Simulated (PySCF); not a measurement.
# CH3Cl (chloromethane) at 5 levels

Aim: a comparison of 5 runs (B3LYP/STO-6G, PBE0/STO-6G, r2SCAN/STO-6G, CCSDT/STO-6G, CCSD(T)/STO-6G) of CH3Cl (chloromethane). 

The results are computed with PySCF 2.14.0.

8 further runs of the same task are left out: 8 set aside as unsound or not needed.

**1. Starting point**

CH3Cl: 5 atoms, total charge 0, spin state singlet. As SMILES, `CCl`. The C1–H3 distance was set to 1.957 Å, away from the relaxed value. At this shape a bond of the SMILES string is far longer than usual.

Bond lengths: C1–Cl2 1.773 Å, C1–H4 1.088 Å, C1–H5 1.088 Å. Angles: Cl2–C1–H4 108.7°, Cl2–C1–H5 108.6°, H4–C1–H5 110.3°.

**2. A single-point energy at B3LYP/STO-6G (run 1)**

File calc.py:

```python
from pyscf import gto, dft

mol = gto.M(
    atom='''
C      0.010218     0.590311    -0.583410
Cl     1.600518     0.289511    -1.307210
H     -0.284800    -0.715400     0.844700
H     -0.748882     0.483211    -1.354810
H     -0.002682     1.600011    -0.179610
''',
    max_memory=1860,
    verbose=4,
    basis='sto-6g',
)

calc0 = dft.RKS(mol)
calc0.xc = 'b3lyp'
calc0.grids.level = 5
calc0.conv_tol = 1e-10
calc0.kernel()
if not calc0.converged:
    calc0 = calc0.newton().run(calc0.mo_coeff, calc0.mo_occ)

e_tot = calc0.e_tot
print('Final energy', e_tot)
```

The run is started by

```console
$ OMP_NUM_THREADS=1 python calc.py
```

Standard output:

```text
PySCF version 2.14.0

[INPUT] num. atoms = 5
[INPUT] num. electrons = 26
[INPUT] charge = 0
[INPUT] spin (= nelec alpha-beta = 2S) = 0
[INPUT] symmetry False subgroup None
[INPUT] Mole.unit = angstrom
[INPUT] Symbol           X                Y                Z      unit          X                Y                Z       unit  Magmom
[INPUT]  1 C      0.010218000000   0.590311000000  -0.583410000000 AA    0.019309221541   1.115526118318  -1.102485118333 Bohr   0.0
[INPUT]  2 Cl     1.600518000000   0.289511000000  -1.307210000000 AA    3.024540677437   0.547096500049  -2.470268887293 Bohr   0.0
[INPUT]  3 H     -0.284800000000  -0.715400000000   0.844700000000 AA   -0.538194000276  -1.351910069514   1.596251657420 Bohr   0.0
[INPUT]  4 H     -0.748882000000   0.483211000000  -1.354810000000 AA   -1.415181879617   0.913136450377  -2.560219850822 Bohr   0.0
[INPUT]  5 H     -0.002682000000   1.600011000000  -0.179610000000 AA   -0.005068245466   3.023582586291  -0.339413709233 Bohr   0.0

nuclear repulsion = 49.2144109595713
number of shells = 11
number of NR pGTOs = 102
number of NR cGTOs = 17
basis = sto-6g
ecp = {}

******** <class 'pyscf.dft.rks.RKS'> ********
method = RKS
initial guess = minao
damping factor = 0
level_shift factor = 0
DIIS = <class 'pyscf.scf.diis.CDIIS'>
diis_start_cycle = 1
diis_space = 8
diis_damp = 0
SCF conv_tol = 1e-10
SCF conv_tol_grad = None
SCF max_cycles = 50
direct_scf = True
direct_scf_tol = 1e-13
XC library pyscf.dft.libxc version 7.0.0
    S. Lehtola, C. Steigemann, M. J.T. Oliveira, and M. A.L. Marques.,  SoftwareX 7, 1–5 (2018)
XC functionals = b3lyp
    P. J. Stephens, F. J. Devlin, C. F. Chabalowski, and M. J. Frisch.,  J. Phys. Chem. 98, 11623 (1994)
radial grids:
    Treutler-Ahlrichs [JCP 102, 346 (1995); DOI:10.1063/1.469408] (M4) radial grids

becke partition: Becke, JCP 88, 2547 (1988); DOI:10.1063/1.454033
pruning grids: <function nwchem_prune>
grids dens level: 5
symmetrized grids: False
atomic radii adjust function: <function treutler_atomic_radii_adjust>
small_rho_cutoff = 0
Set gradient conv threshold to 1e-05
Initial guess from minao.
tot grids = 156648
init E= -497.960685771699
  HOMO = -0.247258838741038  LUMO = -0.0516321248625952  gap/eV = 5.32327
cycle= 1 E= -498.243254718349  delta_E= -0.283  |g|= 0.204  |ddm|= 2.47
  HOMO = -0.197181269706276  LUMO = -0.0344196179927904  gap/eV = 4.42897
cycle= 2 E= -498.239030463903  delta_E= 0.00422  |g|= 0.27  |ddm|= 0.84
  HOMO = -0.210460429081923  LUMO = -0.00075206556252605  gap/eV = 5.70646
cycle= 3 E= -498.262770947352  delta_E= -0.0237  |g|= 0.0783  |ddm|= 0.441
  HOMO = -0.211822309502331  LUMO = 0.0052724064256387  gap/eV = 5.90745
cycle= 4 E= -498.265825851137  delta_E= -0.00305  |g|= 0.0182  |ddm|= 0.188
  HOMO = -0.213822590074459  LUMO = 0.00209018096136437  gap/eV = 5.87529
cycle= 5 E= -498.26603110988  delta_E= -0.000205  |g|= 0.00133  |ddm|= 0.0404
  HOMO = -0.213719805179173  LUMO = 0.00228430531147927  gap/eV = 5.87777
cycle= 6 E= -498.266032123294  delta_E= -1.01e-06  |g|= 0.000125  |ddm|= 0.0032
  HOMO = -0.213730242983605  LUMO = 0.00227504280869395  gap/eV = 5.87780
cycle= 7 E= -498.266032132927  delta_E= -9.63e-09  |g|= 1.15e-05  |ddm|= 0.000244
  HOMO = -0.21372970223647  LUMO = 0.00227206012120135  gap/eV = 5.87771
cycle= 8 E= -498.266032133031  delta_E= -1.05e-10  |g|= 7.36e-07  |ddm|= 3.2e-05
  HOMO = -0.213729771820864  LUMO = 0.00227206718490391  gap/eV = 5.87771
cycle= 9 E= -498.266032133031  delta_E= 3.41e-13  |g|= 2.8e-08  |ddm|= 1.22e-06
  HOMO = -0.213729771019499  LUMO = 0.00227207500874954  gap/eV = 5.87771
Extra cycle  E= -498.26603213303  delta_E= 7.96e-13  |g|= 6.88e-08  |ddm|= 1.76e-07
converged SCF energy = -498.26603213303
Final energy -498.26603213303025
```

Wall time 5.1 s (1 thread of Arm Neoverse N1, shared host); peak memory 0.19 GiB.

**3. A single-point energy at PBE0/STO-6G (run 2)**

File job.py:

```python
from pyscf import gto, dft

molecule = gto.M(
    atom='''
C      0.019309     1.115526    -1.102485
Cl     3.024541     0.547097    -2.470269
H     -0.538194    -1.351910     1.596252
H     -1.415182     0.913136    -2.560220
H     -0.005068     3.023583    -0.339414
''',
    max_memory=1860,
    verbose=3,
    basis='sto-6g',
    unit='bohr',
)

myscf = dft.RKS(molecule)
myscf.xc = 'pbe0'
myscf.conv_tol = 1e-10
myscf.grids.level = 5
myscf.kernel()
if not myscf.converged:
    myscf = myscf.newton().run(myscf.mo_coeff, myscf.mo_occ)

e_final = myscf.e_tot
print('E(%s) = %.9f' % ('PBE0', e_final))
```

The run is started by

```console
$ OMP_NUM_THREADS=1 python job.py
```

Standard output:

```text
converged SCF energy = -498.074724004505
E(PBE0) = -498.074724005
```

It took 4.5 s on 1 thread of Arm Neoverse N1, shared host; peak memory 0.19 GiB.

Run 3 isn't shown in full; the table further down has it.

**4. The energy at CCSDT/STO-6G (run 4)**

File calc.py:

```python
from pyscf import gto, cc

molecule = gto.Mole()
molecule.atom = '''
C        0.010218       0.590311      -0.583410
Cl       1.600518       0.289511      -1.307210
H       -0.284800      -0.715400       0.844700
H       -0.748882       0.483211      -1.354810
H       -0.002682       1.600011      -0.179610
'''
molecule.max_memory = 1860
molecule.verbose = 3
molecule.basis = 'sto-6g'
molecule.build()

mf = molecule.RHF()
mf.conv_tol = 1e-10
mf.kernel()
if not mf.converged:
    mf = mf.newton().run(mf.mo_coeff, mf.mo_occ)

mycc = cc.CCSDT(mf, frozen=6)
mycc.kernel()
etot = mycc.e_tot
print(f'total energy: {etot:.8f} hartree')
```

The run is started by

```console
$ OMP_NUM_THREADS=1 python calc.py
```

Standard output:

```text
converged SCF energy = -497.294235883204
_make_eris_incore_RCCSDT

WARN: A large `blksize` is being used, which may cause large memory consumption
      for storing contraction intermediates. If memory is sufficient, consider using
      `pyscf.cc.rccsdt_highm.RCCSDT` instead.

RCCSDT converged
E(RCCSDT) = -497.4537526820937   E_corr = -0.1595167988895272
E_corr(same-spin) = -0.00419137511302033
E_corr(oppo-spin) = -0.155325423776507
total energy: -497.45375268 hartree
```

It took 1.7 s on 1 thread of Arm Neoverse N1, shared host; peak memory 0.12 GiB.

**5. The energy at CCSD(T)/STO-6G (run 5)**

File calc.py:

```python
from pyscf import gto, cc

mol = gto.M(
    atom='''
C      0.019309     1.115526    -1.102485
Cl     3.024541     0.547097    -2.470269
H     -0.538194    -1.351910     1.596252
H     -1.415182     0.913136    -2.560220
H     -0.005068     3.023583    -0.339414
''',
    spin=0,
    max_memory=1860,
    verbose=4,
    unit='bohr',
    basis='sto-6g',
)

hf = mol.RHF()
hf.conv_tol = 1e-10
hf.kernel()
if not hf.converged:
    hf = hf.newton().run(hf.mo_coeff, hf.mo_occ)

mycc = cc.CCSD(hf, frozen=6)
mycc.kernel()
e_t = mycc.ccsd_t()
energy = mycc.e_tot + e_t
print(f'total energy: {energy:.8f} hartree')
```

The run is started by

```console
$ OMP_NUM_THREADS=1 python calc.py
```

Standard output:

```text
PySCF version 2.14.0

[INPUT] num. atoms = 5
[INPUT] num. electrons = 26
[INPUT] charge = 0
[INPUT] spin (= nelec alpha-beta = 2S) = 0
[INPUT] symmetry False subgroup None
[INPUT] Mole.unit = bohr
[INPUT] Symbol           X                Y                Z      unit          X                Y                Z       unit  Magmom
[INPUT]  1 C      0.010217882766   0.590310937389  -0.583409937381 AA    0.019309000000   1.115526000000  -1.102485000000 Bohr   0.0
[INPUT]  2 Cl     1.600518170693   0.289511264563  -1.307210059642 AA    3.024541000000   0.547097000000  -2.470269000000 Bohr   0.0
[INPUT]  3 H     -0.284799999854  -0.715399963215   0.844700181285 AA   -0.538194000000  -1.351910000000   1.596252000000 Bohr   0.0
[INPUT]  4 H     -0.748882063704   0.483210761671  -1.354810078942 AA   -1.415182000000   0.913136000000  -2.560220000000 Bohr   0.0
[INPUT]  5 H     -0.002681870105   1.600011218925  -0.179610153867 AA   -0.005068000000   3.023583000000  -0.339414000000 Bohr   0.0

[... 44 lines left out ...]
converged SCF energy = -497.294235881556
[... 12 lines left out ...]
Init t2, MP2 energy = -497.401019947723  E_corr(MP2) -0.106784066167072
[... 13 lines left out ...]
CCSD converged
[... 2 lines left out ...]
total energy: -497.45339830 hartree
```

Run time: 1.4 s. Hardware: 1 thread of Arm Neoverse N1, shared host; peak memory 0.12 GiB.

**6. Overview of the runs**

| run | level | integration grid | frozen core orbitals | energy (Eh) | dipole moment (D) of the reference | HOMO energy (eV) | LUMO energy (eV) | wall time |
| --- | --- | --- | --- | --- | --- | --- | --- | --- |
| 1 | B3LYP/STO-6G | 5 | – | -498.266032 | 1.69 | -5.82 | 0.06 | 5.1 s |
| 2 | PBE0/STO-6G | 5 | – | -498.074724 | 1.79 | -6.00 | 0.41 | 4.5 s |
| 3 | r2SCAN/STO-6G | 5 | – | -498.241398 | 1.67 | -5.07 | -0.61 | 6 s |
| 4 | CCSDT/STO-6G | – | 6 | -497.453753 | 2.10 | -8.66 | 4.55 | 1.7 s |
| 5 | CCSD(T)/STO-6G | – | 6 | -497.453398 | 2.10 | -8.66 | 4.55 | 1.4 s |

**7. What came out**

```
                                          quantity          value
                               run 5: total energy  -497.45340 Eh
       run 5: dipole moment (Hartree–Fock density)         2.10 D
        run 5: HOMO energy (Hartree–Fock orbitals)       -8.66 eV
        run 5: LUMO energy (Hartree–Fock orbitals)        4.55 eV
      run 5: HOMO–LUMO gap (Hartree–Fock orbitals)       13.21 eV
run 5: correlation energy (6 core orbitals frozen)     -159.2 mEh
                             run 5: (T) correction      -1.86 mEh
                              run 5: T1 diagnostic          0.008
```

**Reading.** Over runs 1, 2, 3 the dipole moment (its size) runs from 1.67 D (r2SCAN/STO-6G) to 1.79 D (PBE0/STO-6G). Over runs 1, 2, 3 the HOMO–LUMO gap runs from 4.47 eV (r2SCAN/STO-6G) to 6.41 eV (PBE0/STO-6G). Totals of different functionals can't be ranked against each other. In runs 1, 2, 3, 4, 5 the basis is minimal, so the values are rough. All runs together took 19 s, the longest 6 s.
